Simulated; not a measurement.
# C2H4O2 (SMILES COC=O), step by step

Wanted: a series of 40 runs (UB2PLYP/cc-pVDZ, CCSD/cc-pVDZ, PBE0/cc-pVDZ, UHF/cc-pVDZ) of C2H4O2. 

The calculation is run with an electronic-structure code.

**What is known from experiment.**

Raman jet spectroscopy of methyl methanoate diluted in helium and cooled in a supersonic expansion gives most of the fundamentals considered here [2]. The C=O stretch ν5 lies at 1755 cm⁻¹ [2]. In the CH₃ bending region, the symmetric bend ν6 is at 1465 cm⁻¹, the asymmetric bend ν7 at 1452 ± 4 cm⁻¹ and the umbrella mode ν8 at 1438 cm⁻¹ [2]. The in-plane C–H bend ν9 follows at 1370 cm⁻¹ and its out-of-plane counterpart ν13 at 1024 ± 4 cm⁻¹ [2]. The out-of-phase C–O/O–C stretch, mixed with in-plane CH₃ wagging, is at 1210 cm⁻¹ (ν10), the in-phase stretch at 928 cm⁻¹ (ν14), and the out-of-plane CH₃ wag, which may overlap ν11, at 1167 cm⁻¹ (ν12) [2]. Of the skeletal modes, ν15, which combines O=C–O and C–O–C bending with opposite signs, is at 769 cm⁻¹, and the C–O–C=O torsion ν16 at 332 ± 4 cm⁻¹ [2]. The C–O–C bend ν17 appears as an asymmetric double peak at 312 and 315 cm⁻¹ [2]. The values given with ± 4 cm⁻¹ are for bands without a sharp Q-branch and are mean positions of rotational maxima, not resolved band origins [2].

For the methyl torsion ν18, the jet spectrum gives 132 ± 4 cm⁻¹, again from rotational maxima, in agreement with an earlier infrared value of 130 cm⁻¹ quoted in the same work [2]. The very low barrier of this torsion in methyl esters, about 5 kJ mol⁻¹, leads the source to regard the mode as unsuitable for benchmarking harmonic calculations [2]. In an argon matrix at 11 K, formed by recondensing irradiated methanol ice, the C=O stretch is found at 1746.7 cm⁻¹ [1]. This is about 8 cm⁻¹ below the jet value, a difference that may reflect the argon environment. A harmonic calculation omits the anharmonicity that lowers the measured C=O fundamental, typically by roughly 30 cm⁻¹.

Sources

[1] "VIZSLA -- Versatile Ice Zigzag Sublimation Setup for Laboratory Astrochemistry" (2021, arXiv:2107.00445)
[2] "Quantifying Conformational Isomerism in Chain Molecules by Linear Raman Spectroscopy: The Case of Methyl Esters" (2021, doi:10.3390/molecules26154523)

The runs below aren't set against these values.

### Step 1. Starting point

C2H4O2 has 8 atoms, charge 0, and is taken as a singlet. SMILES: `COC=O`. The C3–O2 distance was set to 1.064 Å, away from the relaxed value.

Bond lengths: C1–O2 1.427 Å, O2–C3 1.064 Å, C3–O4 1.196 Å, C1–H5 1.091 Å, C1–H6 1.087 Å, C1–H7 1.091 Å, C3–H8 1.100 Å. Angles: C1–O2–C3 115.2°, O2–C3–O4 125.8°, O2–C1–H5 110.5°, O2–C1–H6 105.9°, O2–C1–H7 110.5°, O2–C3–H8 109.2°, O4–C3–H8 125.0°, H5–C1–H6 110.6°, H5–C1–H7 108.9°, H6–C1–H7 110.6°.

### Step 2. A single-point energy at UB2PLYP/cc-pVDZ (run 1)

File molecule.yaml:

```yaml
crystal:
  periodic: [false, false, false]
  atoms:
    - {symbol: C, position_ang: [0.002660, 0.773975, -0.227883]}
    - {symbol: O, position_ang: [0.055860, -0.331725, 0.673417]}
    - {symbol: C, position_ang: [0.016500, -1.291800, 0.216700]}
    - {symbol: O, position_ang: [-0.066200, -1.504700, -0.957200]}
    - {symbol: H, position_ang: [-0.926340, 0.756075, -0.799083]}
    - {symbol: H, position_ang: [0.052660, 1.665375, 0.392417]}
    - {symbol: H, position_ang: [0.844060, 0.741675, -0.921083]}
    - {symbol: H, position_ang: [0.064000, -2.066100, 0.996100]}
basis:
  gaussian:
    orbitals: cc-pVDZ
hamiltonian:
  xc: {name: B2PLYP}
magnetization:
  spin_polarized: true
  initial_magnetization: 0
```

On the command line:

```bash
dft run molecule.yaml --threads 1 --pin off --max-ram 2610MiB --events-out events.jsonl --progress --plain --runs-dir runs
```

The program printed:

```text
Warning: RAYON_NUM_THREADS=1 ignored (pool sized by the plan → 1); use --threads N
Functional definition: B2PLYP
  name "B2PLYP"
  parameter a = 0.53
  parameter c = 0.27
  exchange = (1 - a)*b88_x + a*exact_x
  correlation = (1 - c)*lyp_c + c*(mp2_os + mp2_ss)
688 factors; integrals over basis functions are off by at most 9.0e-4 eV
mean field evaluation 1: about -6215.3701 eV, gradient 3.0e1 eV
mean field evaluation 2: about -6215.4856 eV, gradient 3.0e1 eV
mean field evaluation 4: about -6218.7273 eV, gradient 5.3e0 eV
mean field evaluation 8: about -6218.8365 eV, gradient 3.2e-1 eV
mean field evaluation 16: about -6218.8370 eV, gradient 5.8e-5 eV
mean field -6218.83695913 eV, -228.5380429689 hartree, gradient 1.2e-6 eV, S^2 0.000000; 0 other end points of the search recorded, 0 dependent functions left out
4 core orbitals not correlated: weight in the atoms' cores, before any rotation towards them, 1.000 or more for the frozen orbitals, at most 0.000 for the correlated occupied ones
reference -6218.83707723 eV, -228.5380473089 hartree; 12, 12 occupied and 60, 60 virtual orbitals, 688 factors
second order -20.55938438 eV of doubles, -0.00000000 eV of singles
Total energy: -6224.38811101 eV, -228.7420440378 hartree
```

Run time: 3.6 s. Hardware: 1 thread of Arm Neoverse V1, shared host; peak memory 0.16 GiB.

### Step 3. The distorted shape: energy and gradient at UB2PLYP/cc-pVDZ (run 2)

File molecule.yaml:

```yaml
crystal:
  periodic: [false, false, false]
  atoms:
    - {symbol: C, position_ang: [0.007580, 0.893995, -0.170788]}
    - {symbol: O, position_ang: [0.060780, -0.211705, 0.730512]}
    - {symbol: C, position_ang: [0.016500, -1.291800, 0.216700]}
    - {symbol: O, position_ang: [-0.066200, -1.504700, -0.957200]}
    - {symbol: H, position_ang: [-0.921420, 0.876095, -0.741988]}
    - {symbol: H, position_ang: [0.057580, 1.785395, 0.449512]}
    - {symbol: H, position_ang: [0.848980, 0.861695, -0.863988]}
    - {symbol: H, position_ang: [0.064000, -2.066100, 0.996100]}
basis:
  gaussian:
    orbitals: cc-pVDZ
magnetization:
  spin_polarized: true
  initial_magnetization: 0
hamiltonian:
  xc: {name: B2PLYP}
output: {forces: true}
```

On the command line:

```bash
dft run molecule.yaml --threads 1 --pin off --max-ram 2610MiB --events-out events.jsonl --progress --plain --runs-dir runs
```

The program printed, cut to the lines that bear on the results:

```text
Warning: RAYON_NUM_THREADS=1 ignored (pool sized by the plan → 1); use --threads N
[... 2 set-up lines as earlier in the session ...]
[...]
688 factors; integrals over basis functions are off by at most 9.1e-4 eV
[...]
mean field -6221.31781353 eV, -228.6292126864 hartree, gradient 7.6e-6 eV, S^2 0.000000; 0 other end points of the search recorded, 0 dependent functions left out
4 core orbitals not correlated: weight in the atoms' cores, before any rotation towards them, 1.000 or more for the frozen orbitals, at most 0.000 for the correlated occupied ones
reference -6221.31793309 eV, -228.6292170803 hartree; 12, 12 occupied and 60, 60 virtual orbitals, 688 factors
second order -20.92464140 eV of doubles, -0.00000000 eV of singles
[...]
Total energy: -6226.96758627 eV, -228.8368380051 hartree
Atom 0 at     0.007580     0.893995    -0.170788 Å, force    -0.003015     0.669634    -0.108161 eV/Å
Atom 1 at     0.060780    -0.211705     0.730512 Å, force     0.372654     8.516777     4.400942 eV/Å
Atom 2 at     0.016500    -1.291800     0.216700 Å, force    -0.209912    -7.761519    -2.132320 eV/Å
Atom 3 at    -0.066200    -1.504700    -0.957200 Å, force    -0.160316    -0.896918    -2.214488 eV/Å
Atom 4 at    -0.921420     0.876095    -0.741988 Å, force    -0.191402    -0.057404    -0.124531 eV/Å
Atom 5 at     0.057580     1.785395     0.449512 Å, force     0.014517     0.220177     0.184499 eV/Å
Atom 6 at     0.848980     0.861695    -0.863988 Å, force     0.172788    -0.060069    -0.150882 eV/Å
Atom 7 at     0.064000    -2.066100     0.996100 Å, force     0.004686    -0.630678     0.144942 eV/Å
Dipole moment:     0.022457     0.409959     0.277232 e Å
```

Run time: 9.6 s. Hardware: 1 thread of Arm Neoverse V1, shared host; peak memory 0.2 GiB.

Runs 3 to 33 aren't shown in full; the table further down has their settings and results.

### Step 4. The distorted shape: energy and gradient at UHF/cc-pVDZ (run 34)

File job.yaml:

```yaml
crystal:
  periodic: [false, false, false]
  atoms:
    - {symbol: C, position_ang: [0.017421, 1.134036, -0.056597]}
    - {symbol: O, position_ang: [0.070621, 0.028336, 0.844703]}
    - {symbol: C, position_ang: [0.016500, -1.291800, 0.216700]}
    - {symbol: O, position_ang: [-0.066200, -1.504700, -0.957200]}
    - {symbol: H, position_ang: [-0.911579, 1.116136, -0.627797]}
    - {symbol: H, position_ang: [0.067421, 2.025436, 0.563703]}
    - {symbol: H, position_ang: [0.858821, 1.101736, -0.749797]}
    - {symbol: H, position_ang: [0.064000, -2.066100, 0.996100]}
basis:
  gaussian:
    orbitals: cc-pVDZ
output: {forces: true}
hamiltonian:
  xc: hf
magnetization:
  spin_polarized: true
```

On the command line:

```bash
dft run job.yaml --threads 1 --pin off --max-ram 2610MiB --events-out events.jsonl --progress --plain --runs-dir runs
```

The program printed, cut to the lines that bear on the results:

```text
Warning: RAYON_NUM_THREADS=1 ignored (pool sized by the plan → 1); use --threads N
Functional definition: HF
  name "HF"
[...]
688 factors; integrals over basis functions are off by at most 1.1e-3 eV
[...]
mean field -6198.53215670 eV, -227.7918552429 hartree, gradient 2.3e-5 eV, S^2 0.000000; 0 other end points of the search recorded, 0 dependent functions left out
[...]
reference -6198.53215670 eV, -227.7918552429 hartree; 16, 16 occupied and 60, 60 virtual orbitals, 688 factors
Total energy: -6198.53215670 eV, -227.7918552429 hartree
Atom 0 at     0.017421     1.134036    -0.056597 Å, force     0.003717    -0.606819     0.139391 eV/Å
Atom 1 at     0.070621     0.028336     0.844703 Å, force    -0.184625    -3.798867    -2.218036 eV/Å
Atom 2 at     0.016500    -1.291800     0.216700 Å, force    -0.012784     2.948883    -0.545388 eV/Å
Atom 3 at    -0.066200    -1.504700    -0.957200 Å, force     0.191157     0.873299     2.671949 eV/Å
Atom 4 at    -0.911579     1.116136    -0.627797 Å, force     0.028099     0.076845     0.034377 eV/Å
Atom 5 at     0.067421     2.025436     0.563703 Å, force    -0.002615    -0.021377    -0.035285 eV/Å
Atom 6 at     0.858821     1.101736    -0.749797 Å, force    -0.020642     0.077575     0.036453 eV/Å
Atom 7 at     0.064000    -2.066100     0.996100 Å, force    -0.002307     0.450461    -0.083461 eV/Å
Dipole moment:     0.016516     0.149004     0.222029 e Å
```

Wall time 1.1 s (1 thread of Arm Neoverse V1, shared host); peak memory 0.13 GiB.

Runs 35 to 39 aren't shown in full; the table further down has their settings and results.

### Step 5. The distorted shape: energy and gradient at UHF/cc-pVDZ (run 40)

File in.yaml:

```yaml
crystal:
  periodic: [false, false, false]
  atoms:
    - symbol: C
      position_ang: [0.110898, 3.414157, 1.028080]
    - symbol: O
      position_ang: [0.164098, 2.308457, 1.929380]
    - symbol: C
      position_ang: [0.016500, -1.291800, 0.216700]
    - symbol: O
      position_ang: [-0.066200, -1.504700, -0.957200]
    - symbol: H
      position_ang: [-0.818102, 3.396257, 0.456880]
    - symbol: H
      position_ang: [0.160898, 4.305557, 1.648380]
    - symbol: H
      position_ang: [0.952298, 3.381857, 0.334880]
    - symbol: H
      position_ang: [0.064000, -2.066100, 0.996100]
basis:
  gaussian: {orbitals: cc-pVDZ}
total_charge: 0
magnetization: {spin_polarized: true}
hamiltonian: {xc: hf}
output: {forces: true}
```

On the command line:

```bash
dft run in.yaml --threads 1 --pin off --max-ram 2610MiB --events-out events.jsonl --progress --plain --runs-dir runs
```

The program printed, cut to the lines that bear on the results:

```text
Warning: RAYON_NUM_THREADS=1 ignored (pool sized by the plan → 1); use --threads N
[... 2 set-up lines as earlier in the session ...]
[...]
689 factors; integrals over basis functions are off by at most 1.2e-3 eV
[...]
mean field -6195.64962909 eV, -227.6859243070 hartree, gradient 5.6e-8 eV, S^2 1.022175; 5 other end points of the search recorded, 0 dependent functions left out
[...]
reference -6195.64962909 eV, -227.6859243070 hartree; 16, 16 occupied and 60, 60 virtual orbitals, 689 factors
Total energy: -6195.64962909 eV, -227.6859243070 hartree
Atom 0 at     0.110898     3.414157     1.028080 Å, force     0.025714    -1.532380     0.573498 eV/Å
Atom 1 at     0.164098     2.308457     1.929380 Å, force    -0.050270     1.118097    -0.858864 eV/Å
Atom 2 at     0.016500    -1.291800     0.216700 Å, force    -0.290644    -0.566939    -4.146989 eV/Å
Atom 3 at    -0.066200    -1.504700    -0.957200 Å, force     0.268716     0.777724     3.804271 eV/Å
Atom 4 at    -0.818102     3.396257     0.456880 Å, force    -0.113105     0.111373     0.127802 eV/Å
Atom 5 at     0.160898     4.305557     1.648380 Å, force     0.004618     0.171023     0.045427 eV/Å
Atom 6 at     0.952298     3.381857     0.334880 Å, force     0.132699     0.109550     0.109818 eV/Å
Atom 7 at     0.064000    -2.066100     0.996100 Å, force     0.022272    -0.188449     0.345037 eV/Å
Dipole moment:     0.015299     0.228832     0.194509 e Å
```

It took 6 s on 1 thread of Arm Neoverse V1, shared host; peak memory 0.13 GiB.

### Step 6. The series

```
run            level      task  frozen core orbitals  bond length  energy (Eh)  wall time
  1  UB2PLYP/cc-pVDZ    energy                     4       1.0639  -228.742044      3.6 s
  2  UB2PLYP/cc-pVDZ  gradient                     4       1.1969  -228.836838      9.6 s
  3  UB2PLYP/cc-pVDZ    energy                     4       1.3299  -228.860304      3.9 s
  4  UB2PLYP/cc-pVDZ  gradient                     4       1.4629  -228.852612      9.9 s
  5  UB2PLYP/cc-pVDZ    energy                     4       1.6624  -228.821498      3.9 s
  6  UB2PLYP/cc-pVDZ    energy                     4       1.9948  -228.760373       11 s
  7  UB2PLYP/cc-pVDZ    energy                     4       2.3273  -228.715509       15 s
  8  UB2PLYP/cc-pVDZ    energy                     4       2.6598  -228.703536       17 s
  9  UB2PLYP/cc-pVDZ    energy                     4       3.3247  -228.697102       16 s
 10  UB2PLYP/cc-pVDZ  gradient                     4       3.9896  -228.695475       20 s
 11     CCSD/cc-pVDZ    energy                     4       1.0639  -228.348901      2.6 s
 12     CCSD/cc-pVDZ    energy                     4       1.1969  -228.446191      2.5 s
 13     CCSD/cc-pVDZ    energy                     4       1.3299  -228.470358      2.7 s
 14     CCSD/cc-pVDZ    energy                     4       1.4629  -228.462101      2.7 s
 15     CCSD/cc-pVDZ    energy                     4       1.6624  -228.428792      2.9 s
 16     CCSD/cc-pVDZ  gradient                     4       1.9948  -228.369147      9.6 s
 17     CCSD/cc-pVDZ    energy                     4       2.3273  -228.324384      4.5 s
 18     CCSD/cc-pVDZ    energy                     4       2.6598  -228.295359      5.4 s
 19     CCSD/cc-pVDZ    energy                     4       3.3247  -228.266639       15 s
 20     CCSD/cc-pVDZ  gradient                     4       3.9896  -228.256406       43 s
 21     PBE0/cc-pVDZ  gradient                     –       1.0639  -228.709630        2 s
 22     PBE0/cc-pVDZ  gradient                     –       1.1969  -228.801715        2 s
 23     PBE0/cc-pVDZ  gradient                     –       1.3299  -228.822785        2 s
 24     PBE0/cc-pVDZ    energy                     –       1.4629  -228.812920      1.6 s
 25     PBE0/cc-pVDZ  gradient                     –       1.6624  -228.778920        2 s
 26     PBE0/cc-pVDZ    energy                     –       1.9948  -228.719084      1.5 s
 27     PBE0/cc-pVDZ  gradient                     –       2.3273  -228.672535      1.9 s
 28     PBE0/cc-pVDZ    energy                     –       2.6598  -228.639471      1.4 s
 29     PBE0/cc-pVDZ    energy                     –       3.3247  -228.599509      1.8 s
 30     PBE0/cc-pVDZ  gradient                     –       3.9896  -228.579977      3.3 s
 31      UHF/cc-pVDZ  gradient                     –       1.0639  -227.699845     0.95 s
 32      UHF/cc-pVDZ    energy                     –       1.1969  -227.789376     0.64 s
 33      UHF/cc-pVDZ  gradient                     –       1.3299  -227.806598     0.97 s
 34      UHF/cc-pVDZ  gradient                     –       1.4629  -227.791855      1.1 s
 35      UHF/cc-pVDZ    energy                     –       1.6624  -227.749216      1.1 s
 36      UHF/cc-pVDZ  gradient                     –       1.9948  -227.692281      3.3 s
 37      UHF/cc-pVDZ  gradient                     –       2.3273  -227.686323      4.5 s
 38      UHF/cc-pVDZ  gradient                     –       2.6598  -227.686773      5.4 s
 39      UHF/cc-pVDZ  gradient                     –       3.3247  -227.686579        6 s
 40      UHF/cc-pVDZ  gradient                     –       3.9896  -227.685924        6 s
```

### Step 7. Summary of results

| quantity | value |
| --- | --- |
| distorted shape, run 40: total energy | -227.68592 Eh |
| distorted shape, run 40: dipole moment | 1.44 D |
| distorted shape, run 40: ⟨S²⟩ | 1.022 |
| distorted shape, run 40: largest force on an atom | 4.196 eV/Å |

What this shows: Over runs 10, 20, 30, 40 the dipole moment (its size) runs from 0.92 D (UB2PLYP/cc-pVDZ) to 3.11 D (PBE0/cc-pVDZ). The two dipoles point in opposite directions. A double hybrid's value is that of its SCF part. Totals of different functionals can't be ranked against each other. In runs 18, 19, 20 the T1 diagnostic is large, so a single reference may not serve. In runs 16, 17, 18, 19, 20 the log says that unrestricted orbitals would lower the reference, so the values rest on an unstable closed-shell determinant (other closed-shell runs at this shape may share the fault). In runs 18, 19, 20, 28, 29, 30 a closed-shell determinant meets a far-stretched bond, which it describes badly. Spin contamination of the reference: run 40 ⟨S²⟩ = 1.02, run 39 ⟨S²⟩ = 1.02, run 10 ⟨S²⟩ = 1.01, run 9 ⟨S²⟩ = 1.00, run 38 ⟨S²⟩ = 0.99, run 8 ⟨S²⟩ = 0.92 (the largest). Where it is this large, the reference is a mixture of spin states, and values that rest on it are in doubt. All runs together took 4.2 min, the longest 43 s.
